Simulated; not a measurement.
# C2H3FO2: single points with varied inputs

How do the results and run time of C2H3FO2 respond when the settings are drawn wide?

Method: the settings change from run to run; program: unnamed code, Gaussian basis.

### 1 The geometry

The structure was relaxed beforehand with PBE0-D4 in a triple-zeta def2 set.

SMILES `OC(O)=CF`, 8 atoms, charge 0, spin multiplicity 1.

Atoms are counted from 1 here; the program's logs count them from 0.

Bond lengths: O1–C2 1.348 Å, O1–H6 0.965 Å, C2–O3 1.339 Å, C2–C4 1.329 Å, O3–H7 0.964 Å, C4–F5 1.359 Å, C4–H8 1.077 Å. Angles: C2–O1–H6 108.3°, O1–C2–O3 113.2°, O1–C2–C4 124.3°, O3–C2–C4 122.5°, C2–O3–H7 107.9°, C2–C4–F5 117.7°, C2–C4–H8 126.3°, F5–C4–H8 116.0°.

### 2 HSE06/cc-pVDZ

Options: a point charge of 2.00 e beside it.

Contents of in.yaml:

```yaml
crystal:
  periodic: [false, false, false]
  atoms:
    - {symbol: O, position_ang: [0.569658, 1.262114, 0.088765]}
    - {symbol: C, position_ang: [0.234679, -0.039208, 0.189305]}
    - {symbol: O, position_ang: [1.090496, -0.747596, 0.937242]}
    - {symbol: C, position_ang: [-0.844568, -0.579446, -0.367020]}
    - {symbol: F, position_ang: [-1.690720, 0.246585, -1.036572]}
    - {symbol: H, position_ang: [-0.066459, 1.695170, -0.493018]}
    - {symbol: H, position_ang: [1.932225, -0.278874, 0.949408]}
    - {symbol: H, position_ang: [-1.133211, -1.615845, -0.323912]}
basis:
  gaussian: {orbitals: cc-pVDZ, point_charges: [{charge: 2.00, position_ang: [5.695, -0.009, -0.887]}]}
hamiltonian: {xc: {name: HSE06}}
output: {forces: true}
```

Run with:

```
$ dft run in.yaml --threads 2 --pin off --events-out ev --progress --plain --max-ram 4352MiB
```

The log of the run, cut to the lines that bear on the results:

```text
Functional definition: HSE06
  name "HSE06"
  cite "Heyd, Scuseria & Ernzerhof, J. Chem. Phys. 118, 8207 (2003) doi:10.1063/1.1564060"
  cite "Krukau, Vydrov, Izmaylov & Scuseria, J. Chem. Phys. 125, 224106 (2006) doi:10.1063/1.2404663"
  cite "Heyd & Scuseria, J. Chem. Phys. 120, 7274 (2004) doi:10.1063/1.1668634"
  cite "Ernzerhof & Perdew, J. Chem. Phys. 109, 3313 (1998) doi:10.1063/1.476928"
  cite "Perdew, Burke & Ernzerhof, Phys. Rev. Lett. 77, 3865 (1996) doi:10.1103/PhysRevLett.77.3865"
  parent pbe
[...]
  # The whole range is PBE's own exchange, as in plane waves. The composition of these papers is wPBEh.
[...]
779 factors; integrals over basis functions are off by at most 1.3e-3 eV
74 factors; integrals over basis functions are off by at most 2.5e-7 eV
[...]
mean field -8923.23311680 eV, -327.9227686578 hartree, gradient 3.6e-5 eV, S^2 0.000000; 0 other end points of the search recorded, 0 dependent functions left out
[...]
reference -8923.23314128 eV, -327.9227695572 hartree; 20, 20 occupied and 65, 65 virtual orbitals, 779 factors
Total energy: -8923.23314128 eV, -327.9227695572 hartree
Atom 0 at     0.569658     1.262114     0.088765 Å, force     0.662553     0.230954     0.115984 eV/Å
Atom 1 at     0.234679    -0.039208     0.189305 Å, force    -0.420256     0.224071    -0.289448 eV/Å
Atom 2 at     1.090496    -0.747596     0.937242 Å, force     0.531513    -0.613756     0.375239 eV/Å
Atom 3 at    -0.844568    -0.579446    -0.367020 Å, force    -0.377695     0.266307    -0.376593 eV/Å
Atom 4 at    -1.690720     0.246585    -1.036572 Å, force     0.275038    -0.102491     0.155870 eV/Å
Atom 5 at    -0.066459     1.695170    -0.493018 Å, force    -0.366882     0.091699    -0.099328 eV/Å
Atom 6 at     1.932225    -0.278874     0.949408 Å, force    -0.244154     0.267317     0.105406 eV/Å
Atom 7 at    -1.133211    -1.615845    -0.323912 Å, force    -0.104337    -0.359725     0.068956 eV/Å
Dipole moment:    -0.006426     0.103403    -0.083176 e Å
```

Run time: 1 s. Hardware: 2 threads of INTEL XEON PLATINUM 8581C at 2.30GHz, shared host.

Largest force 0.894 eV/Å, dipole 0.64 D.

### 3 CAM-B3LYP/pcseg-2

Set apart from the defaults: atoms shaken by 0.08 Å, density fitting with def2-universal-jkfit, D3(BJ) with three-body dispersion, relativity set to none, high accuracy.

Contents of in.yaml:

```yaml
crystal:
  periodic: [false, false, false]
  atoms:
    - {symbol: O, position_ang: [0.500470, 1.339893, 0.088108]}
    - {symbol: C, position_ang: [0.261129, -0.019588, 0.272258]}
    - {symbol: O, position_ang: [1.102825, -0.758985, 0.974982]}
    - {symbol: C, position_ang: [-0.913736, -0.604696, -0.275243]}
    - {symbol: F, position_ang: [-1.670225, 0.238776, -1.074283]}
    - {symbol: H, position_ang: [-0.179998, 1.753702, -0.564568]}
    - {symbol: H, position_ang: [1.991049, -0.238327, 1.015535]}
    - {symbol: H, position_ang: [-1.177136, -1.691747, -0.417414]}
basis:
  gaussian: {orbitals: pcseg-2, fitting: {mean_field: def2-universal-jkfit}}
hamiltonian: {xc: {name: CAM-B3LYP}, dispersion: d3bjatm, pseudopotentials: {relativity: none}}
accuracy: high
output: {forces: true}
```

The command is unchanged.

The log of the run, cut to the lines that bear on the results:

```text
Functional definition: CAM-B3LYP
  name "CAM-B3LYP"
  cite "Yanai, Tew & Handy, Chem. Phys. Lett. 393, 51 (2004) doi:10.1016/j.cplett.2004.06.011"
  cite "Iikura, Tsuneda, Yanai & Hirao, J. Chem. Phys. 115, 3540 (2001) doi:10.1063/1.1383587"
  cite "Becke, Phys. Rev. A 38, 3098 (1988) doi:10.1103/PhysRevA.38.3098"
  cite "Lee, Yang & Parr, Phys. Rev. B 37, 785 (1988) doi:10.1103/PhysRevB.37.785"
  cite "Vosko, Wilk & Nusair, Can. J. Phys. 58, 1200 (1980) doi:10.1139/p80-159"
[...]
  # Exact exchange under (alpha + beta erf(omega r))/r, Becke's under what is left of 1/r.
[...]
435 factors; integrals over basis functions are off by at most 1.1e0 eV
435 factors; integrals over basis functions are off by at most 1.7e-6 eV
[...]
mean field -8932.96669923 eV, -328.2804712145 hartree, gradient 8.5e-9 eV, S^2 0.000000; 0 other end points of the search recorded, 0 dependent functions left out
[...]
reference -8932.96671795 eV, -328.2804719024 hartree; 20, 20 occupied and 172, 172 virtual orbitals, 435 factors
Total energy: -8933.05048178 eV, -328.2835501661 hartree
Atom 0 at     0.500470     1.339893     0.088108 Å, force    -1.009103    -0.719804    -0.725784 eV/Å
Atom 1 at     0.261129    -0.019588     0.272258 Å, force    -4.995594    -0.480714    -2.952229 eV/Å
Atom 2 at     1.102825    -0.758985     0.974982 Å, force     2.976072     2.189686     0.368788 eV/Å
Atom 3 at    -0.913736    -0.604696    -0.275243 Å, force     2.845372     0.671686     0.480125 eV/Å
Atom 4 at    -1.670225     0.238776    -1.074283 Å, force     0.251883    -0.263954     0.569599 eV/Å
Atom 5 at    -0.179998     1.753702    -0.564568 Å, force     1.596678    -1.560928     1.710254 eV/Å
Atom 6 at     1.991049    -0.238327     1.015535 Å, force    -2.205223    -1.453603     0.032970 eV/Å
Atom 7 at    -1.177136    -1.691747    -0.417414 Å, force     0.539915     1.617631     0.516278 eV/Å
Dipole moment:     0.371119     0.082909    -0.015207 e Å
```

Wall time 3.2 s (2 threads of INTEL XEON PLATINUM 8581C at 2.30GHz, shared host).

Largest force 5.823 eV/Å, dipole 1.83 D.

### 4 PBE0/def2-TZVP

Options: D3(BJ) dispersion.

Contents of in.yaml:

```yaml
crystal:
  periodic: [false, false, false]
  atoms:
    - {symbol: O, position_ang: [0.569658, 1.262114, 0.088765]}
    - {symbol: C, position_ang: [0.234679, -0.039208, 0.189305]}
    - {symbol: O, position_ang: [1.090496, -0.747596, 0.937242]}
    - {symbol: C, position_ang: [-0.844568, -0.579446, -0.367020]}
    - {symbol: F, position_ang: [-1.690720, 0.246585, -1.036572]}
    - {symbol: H, position_ang: [-0.066459, 1.695170, -0.493018]}
    - {symbol: H, position_ang: [1.932225, -0.278874, 0.949408]}
    - {symbol: H, position_ang: [-1.133211, -1.615845, -0.323912]}
basis:
  gaussian: {orbitals: def2-TZVP}
hamiltonian: {xc: {name: PBE0}, dispersion: d3bj}
output: {forces: true}
```

The command is unchanged.

The log of the run, cut to the lines that bear on the results:

```text
Functional definition: PBE0
  name "PBE0"
  cite "Adamo & Barone, J. Chem. Phys. 110, 6158 (1999) doi:10.1063/1.478522"
  cite "Perdew, Burke & Ernzerhof, Phys. Rev. Lett. 77, 3865 (1996) doi:10.1103/PhysRevLett.77.3865"
  parent pbe
[...]
950 factors; their error is unknown
[...]
mean field -8927.16609620 eV, -328.0673029849 hartree, gradient 2.1e-5 eV, S^2 0.000000; 0 other end points of the search recorded, 0 dependent functions left out
[...]
reference -8927.16611837 eV, -328.0673037996 hartree; 20, 20 occupied and 153, 153 virtual orbitals, 950 factors
Total energy: -8927.26620620 eV, -328.0709819595 hartree
Atom 0 at     0.569658     1.262114     0.088765 Å, force     0.001421     0.001065    -0.000788 eV/Å
Atom 1 at     0.234679    -0.039208     0.189305 Å, force    -0.001734    -0.003433     0.002328 eV/Å
Atom 2 at     1.090496    -0.747596     0.937242 Å, force     0.001037     0.001124    -0.000438 eV/Å
Atom 3 at    -0.844568    -0.579446    -0.367020 Å, force     0.000753     0.000500     0.000361 eV/Å
Atom 4 at    -1.690720     0.246585    -1.036572 Å, force    -0.003350     0.000229    -0.002116 eV/Å
Atom 5 at    -0.066459     1.695170    -0.493018 Å, force     0.000035    -0.001356     0.000574 eV/Å
Atom 6 at     1.932225    -0.278874     0.949408 Å, force     0.000160    -0.000345     0.000259 eV/Å
Atom 7 at    -1.133211    -1.615845    -0.323912 Å, force     0.001677     0.002215    -0.000178 eV/Å
Dipole moment:     0.258987     0.124184    -0.038056 e Å
```

Wall time 1.8 s (2 threads of INTEL XEON PLATINUM 8581C at 2.30GHz, shared host).

Largest force 0.004 eV/Å, dipole 1.39 D.

### 5 PBEsol/pcseg-2

Set apart from the defaults: atoms shaken by 0.15 Å, D3(BJ) with three-body dispersion.

Contents of in.yaml:

```yaml
crystal:
  periodic: [false, false, false]
  atoms:
    - {symbol: O, position_ang: [0.598345, 1.375853, 0.204451]}
    - {symbol: C, position_ang: [0.228299, 0.358410, 0.258555]}
    - {symbol: O, position_ang: [0.899090, -0.694251, 0.845578]}
    - {symbol: C, position_ang: [-0.657999, -0.611078, -0.477186]}
    - {symbol: F, position_ang: [-1.617588, 0.226098, -0.957452]}
    - {symbol: H, position_ang: [-0.167902, 1.648282, -0.313619]}
    - {symbol: H, position_ang: [1.567428, -0.059103, 0.947397]}
    - {symbol: H, position_ang: [-0.971720, -1.754460, -0.062950]}
basis:
  gaussian: {orbitals: pcseg-2}
hamiltonian: {xc: {name: PBEsol}, dispersion: d3bjatm}
output: {forces: true}
```

Launched as before.

The log of the run, cut to the lines that bear on the results:

```text
Functional definition: PBEsol
  name "PBEsol"
  cite "Perdew et al., Phys. Rev. Lett. 100, 136406 (2008) doi:10.1103/PhysRevLett.100.136406"
  cite "Perdew, Burke & Ernzerhof, Phys. Rev. Lett. 77, 3865 (1996) doi:10.1103/PhysRevLett.77.3865"
  parent pbesol
[...]
939 factors; their error is unknown
[...]
mean field -8890.94152529 eV, -326.7360745580 hartree, gradient 2.8e-5 eV, S^2 0.000000; 0 other end points of the search recorded, 0 dependent functions left out
[...]
reference -8890.94156414 eV, -326.7360759855 hartree; 20, 20 occupied and 172, 172 virtual orbitals, 939 factors
Total energy: -8890.98090409 eV, -326.7375217020 hartree
Atom 0 at     0.598345     1.375853     0.204451 Å, force     6.992029    21.222887    -1.072491 eV/Å
Atom 1 at     0.228299     0.358410     0.258555 Å, force   -10.749455   -31.577280    -0.608762 eV/Å
Atom 2 at     0.899090    -0.694251     0.845578 Å, force     1.492488     1.218359     2.177577 eV/Å
Atom 3 at    -0.657999    -0.611078    -0.477186 Å, force     0.743788     2.384192     1.817902 eV/Å
Atom 4 at    -1.617588     0.226098    -0.957452 Å, force    -2.832199     0.382563    -1.787811 eV/Å
Atom 5 at    -0.167902     1.648282    -0.313619 Å, force    -1.010376     2.969558    -1.425614 eV/Å
Atom 6 at     1.567428    -0.059103     0.947397 Å, force     4.658510    -0.053911     1.857484 eV/Å
Atom 7 at    -0.971720    -1.754460    -0.062950 Å, force     0.705214     3.453630    -0.958285 eV/Å
Dipole moment:     0.290660     0.551825     0.199366 e Å
```

Run time: 1.4 s. Hardware: 2 threads of INTEL XEON PLATINUM 8581C at 2.30GHz, shared host.

Largest force 33.362 eV/Å, dipole 3.15 D.

(Continued in part 2 of 2.)

Hardware for the timed runs behind this: 2 threads of Intel Xeon Platinum 8581C. The machines were shared, and the program was a development build.
